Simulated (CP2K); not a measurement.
# NS (Mononitrogen monosulfide) at UPBE0/TZV2P-MOLOPT-PBE0-GTH (core potential)

What is the vertical doublet–quartet gap of NS (Mononitrogen monosulfide) at UPBE0/TZV2P-MOLOPT-PBE0-GTH (core potential)? 

The calculation is run with CP2K 2026.2.

9 further runs of the same task are left out: 6 that didn't finish, 3 set aside as unsound or not needed.

**Measured values to compare with.**

From NIST CCCBDB, for the gas: dipole moment 1.81 D.

How close the calculation comes is told below.

**1. The system as given**

NS has 2 atoms, charge 0, and is taken as a doublet. As SMILES, `[N]=S`. Geometry: relaxed at PBE0-D4/def2-TZVP.

Bond lengths: N1–S2 1.486 Å.

**2. The energy at UPBE0/TZV2P-MOLOPT-PBE0-GTH (core potential)**

File qs.inp:

```
&GLOBAL
    PROJECT_NAME qs
    RUN_TYPE ENERGY
    PRINT_LEVEL MEDIUM
&END GLOBAL

&FORCE_EVAL
    METHOD QUICKSTEP
    &DFT
        BASIS_SET_FILE_NAME BASIS_MOLOPT_UZH
        BASIS_SET_FILE_NAME BASIS_ADMM_UZH
        POTENTIAL_FILE_NAME POTENTIAL_UZH
        CHARGE 0
        MULTIPLICITY 2
        UKS T
        # Quickstep
        &QS
            METHOD GPW
            EPS_DEFAULT 1.0E-10
        &END QS
        &MGRID
            CUTOFF 400
            REL_CUTOFF 50
            NGRIDS 4
        &END MGRID
        &POISSON
            PERIODIC NONE
            POISSON_SOLVER MULTIPOLE
        &END POISSON
        # self-consistent field
        &SCF
            SCF_GUESS ATOMIC
            EPS_SCF 1.0E-06
            MAX_SCF 30
            &OT ON
                MINIMIZER DIIS
                PRECONDITIONER FULL_SINGLE_INVERSE
            &END OT
            &OUTER_SCF
                EPS_SCF 1.0E-06
                MAX_SCF 10
            &END OUTER_SCF
        &END SCF
        &XC
            &XC_FUNCTIONAL
                &PBE
                    SCALE_X 0.75
                    SCALE_C 1.0
                &END PBE
            &END XC_FUNCTIONAL
            # exact exchange
            &HF
                FRACTION 0.25
                &SCREENING
                    EPS_SCHWARZ 1.0E-09
                    SCREEN_ON_INITIAL_P F
                &END SCREENING
                &INTERACTION_POTENTIAL
                    POTENTIAL_TYPE COULOMB
                &END INTERACTION_POTENTIAL
                &MEMORY
                    MAX_MEMORY 1050
                &END MEMORY
            &END HF
        &END XC
        &AUXILIARY_DENSITY_MATRIX_METHOD
            ADMM_TYPE ADMMS
            EXCH_CORRECTION_FUNC PBEX
        &END AUXILIARY_DENSITY_MATRIX_METHOD
        # extra output
        &PRINT
            &MOMENTS
                PERIODIC F
                REFERENCE COM
                MAX_MOMENT 1
            &END MOMENTS
            &MO_CUBES
                NLUMO 3
                NHOMO -1
                WRITE_CUBE F
            &END MO_CUBES
            &HIRSHFELD OFF
            &END HIRSHFELD
        &END PRINT
    &END DFT
    &SUBSYS
        &CELL
            ABC [angstrom] 7 7 8.5
            PERIODIC NONE
        &END CELL
        &COORD
            N      0.000000     0.000000    -0.011220
            S      0.000000     0.000000     1.474400
        &END COORD
        &TOPOLOGY
            &CENTER_COORDINATES
            &END CENTER_COORDINATES
        &END TOPOLOGY
        &KIND N
            BASIS_SET ORB TZV2P-MOLOPT-PBE0-GTH-q5
            BASIS_SET AUX_FIT admm-tzp-q5
            POTENTIAL GTH-PBE0-q5
        &END KIND
        &KIND S
            BASIS_SET ORB TZV2P-MOLOPT-PBE0-GTH-q6
            BASIS_SET AUX_FIT admm-tzp-q6
            POTENTIAL GTH-PBE0-q6
        &END KIND
    &END SUBSYS
&END FORCE_EVAL
```

Started as:

```
OMP_NUM_THREADS=1 cp2k.psmp -i qs.inp -o qs.out
```

Standard output:

```text
CP2K| version string:                                       CP2K version 2026.2
[...]
 GLOBAL| Method name                                                        CP2K
[...]
 GLOBAL| Run type                                                         ENERGY
[...]
 DFT| Spin unrestricted (spin-polarized) Kohn-Sham calculation               UKS
 DFT| Multiplicity                                                             2
[...]
 DFT| Charge                                                                   0
[...]
 FUNCTIONAL| PBE:
 QS| Method:                                                                 GPW
[...]
 QS| Density cutoff [a.u.]:                                                200.0
[...]
 QS| Relative density cutoff [a.u.]:                                        25.0
[...]
                             - Atoms:                                          2
[...]
                             - Spherical basis functions:                     58
[...]
 Number of electrons:                                                          6
[...]
     1 OT DIIS     0.80E-01    2.7     0.10000070       -18.5911166906 -1.86E+01
[...]
    14 OT DIIS     0.80E-01    2.4     0.00000073       -20.0619514469 -3.69E-10
  *** SCF run converged in    14 steps ***
[...]
  Overlap energy of the core charge distribution:               0.00000040824847
  Self energy of the core charge distribution:                -48.76688874427963
  Core Hamiltonian energy:                                     12.36207434336857
  Hartree energy:                                              20.96622589056442
  Exchange-correlation energy:                                 -3.57321344881770
  Hartree-Fock Exchange energy:                                -1.05014989596889
  Total energy:                                               -20.06195144688474
[...]
                     Mulliken Population Analysis
 #  Atom  Element  Kind  Atomic population (alpha,beta) Net charge  Spin moment
       1     N        1         2.818879     2.186609    -0.005489     0.632270
       2     S        2         3.181121     2.813391     0.005489     0.367730
 # Total charge and spin        6.000000     5.000000     0.000000     1.000000
[...]
  Dipole moment [Debye]
    X= -0.1369822E-06 Y=  0.8277067E-06 Z=  0.1873162E+01  Total=      1.8731621
[...]
 HOMO - LUMO gap [eV] :    6.755556
 ENERGY| Total FORCE_EVAL ( QS ) energy [hartree]            -20.061951446884741
[...]
```

Run time: 1.8 min. Hardware: 1 thread of Arm Neoverse V2, shared host; peak memory 0.65 GiB.

**3. The quartet, same level**

File qs.inp:

```
&global
 project qs
 run_type ENERGY
 print_level MEDIUM
&end global

&force_eval
 method Quickstep
 &dft
  basis_set_file_name BASIS_MOLOPT_UZH
  basis_set_file_name BASIS_ADMM_UZH
  potential_file_name POTENTIAL_UZH
  charge 0
  multiplicity 4
  uks T
  &qs
   method GPW
   eps_default 1.0E-10
  &end qs
  &mgrid
   cutoff 400
   rel_cutoff 50
   ngrids 4
  &end mgrid
  &poisson
   periodic NONE
   poisson_solver MULTIPOLE
  &end poisson
  &scf
   scf_guess ATOMIC
   eps_scf 1.0E-06
   max_scf 50
   &ot ON
    minimizer DIIS
    preconditioner FULL_ALL
   &end ot
   &outer_scf
    eps_scf 1.0E-06
    max_scf 5
   &end outer_scf
  &end scf
  &xc
   &xc_functional
    &pbe
     scale_x 0.75
     scale_c 1.0
    &end pbe
   &end xc_functional
   &hf
    fraction 0.25
    &screening
     eps_schwarz 1.0E-09
     screen_on_initial_p F
    &end screening
    &interaction_potential
     potential_type COULOMB
    &end interaction_potential
    &memory
     max_memory 1050
    &end memory
   &end hf
  &end xc
  &auxiliary_density_matrix_method
   admm_type ADMMS
   exch_correction_func PBEX
  &end auxiliary_density_matrix_method
  &print
   &moments
    periodic F
    reference COM
    max_moment 1
   &end moments
   &mo_cubes
    nlumo 3
    nhomo -1
    write_cube F
   &end mo_cubes
   &hirshfeld OFF
   &end hirshfeld
  &end print
 &end dft
 &subsys
  &cell
   abc [angstrom] 7 7 8.5
   periodic NONE
  &end cell
  &coord
   UNIT bohr
   N      0.0000000     0.0000000    -0.0212027
   S      0.0000000     0.0000000     2.7862122
  &end coord
  &topology
   &center_coordinates
   &end center_coordinates
  &end topology
  &kind N
   basis_set ORB TZV2P-MOLOPT-PBE0-GTH-q5
   basis_set AUX_FIT admm-tzp-q5
   potential GTH-PBE0-q5
  &end kind
  &kind S
   basis_set ORB TZV2P-MOLOPT-PBE0-GTH-q6
   basis_set AUX_FIT admm-tzp-q6
   potential GTH-PBE0-q6
  &end kind
 &end subsys
&end force_eval
```

Started as:

```
OMP_NUM_THREADS=1 cp2k.psmp qs.inp > qs.out
```

Standard output:

```text
CP2K| version string:                                       CP2K version 2026.2
[...]
 GLOBAL| Method name                                                        CP2K
[...]
 GLOBAL| Run type                                                         ENERGY
[...]
 DFT| Spin unrestricted (spin-polarized) Kohn-Sham calculation               UKS
 DFT| Multiplicity                                                             4
[...]
 DFT| Charge                                                                   0
[...]
 FUNCTIONAL| PBE:
 QS| Method:                                                                 GPW
[...]
 QS| Density cutoff [a.u.]:                                                200.0
[...]
 QS| Relative density cutoff [a.u.]:                                        25.0
[...]
                             - Atoms:                                          2
[...]
                             - Spherical basis functions:                     58
[...]
 Number of electrons:                                                          7
[...]
     1 OT DIIS     0.15E+00    2.7     0.10046839       -18.8653215423 -1.89E+01
[...]
    39 OT DIIS     0.15E+00    2.4     0.00000076       -19.9359111943 -3.08E-10
  *** SCF run converged in    39 steps ***
[...]
  Overlap energy of the core charge distribution:               0.00000040824865
  Self energy of the core charge distribution:                -48.76688874427963
  Core Hamiltonian energy:                                     12.75461686008735
  Hartree energy:                                              20.80291584580327
  Exchange-correlation energy:                                 -3.63875967495283
  Hartree-Fock Exchange energy:                                -1.08779588917741
  Total energy:                                               -19.93591119427061
[...]
                     Mulliken Population Analysis
 #  Atom  Element  Kind  Atomic population (alpha,beta) Net charge  Spin moment
       1     N        1         3.279064     1.732252    -0.011316     1.546813
       2     S        2         3.720936     2.267748     0.011316     1.453187
 # Total charge and spin        7.000000     4.000000    -0.000000     3.000000
[...]
  Dipole moment [Debye]
    X= -0.1896922E-02 Y=  0.1896091E-02 Z=  0.1621599E+01  Total=      1.6216012
[...]
 WARNING : did not converge in ot_eigensolver
 number of iterations          299  exceeded maximum
 current gradient / target gradient   1.6282367929834677E-003  /    1.0000000000000001E-005
[...]
 HOMO - LUMO gap [eV] :    3.023765
 ENERGY| Total FORCE_EVAL ( QS ) energy [hartree]            -19.935911194270613
[...]
```

Wall time 5.6 min (1 thread of Arm Neoverse V2, shared host); peak memory 0.65 GiB.

**4. Summary of results**

At UPBE0/TZV2P-MOLOPT-PBE0-GTH (core potential):

| quantity | value |
| --- | --- |
| doublet: total energy | -20.06195 Eh |
| doublet: dipole moment | 1.87 D |
| doublet: HOMO energy (highest over α and β) | -6.27 eV |
| doublet: LUMO energy (lowest over α and β) | -3.54 eV |
| doublet: ⟨S²⟩ | 0.760 |
| quartet: total energy | -19.93591 Eh |
| quartet: dipole moment | 1.62 D |
| quartet: HOMO energy (highest over α and β) | -6.36 eV |
| quartet: ⟨S²⟩ | 3.766 |
| vertical energy of the quartet above the doublet | 3.430 eV |

**Reading.** At this shape the quartet lies 3.43 eV (79 kcal/mol) above the doublet. The measured dipole moment is 1.81 D (NIST CCCBDB); the computed value is 0.06 D (3 %) too high.
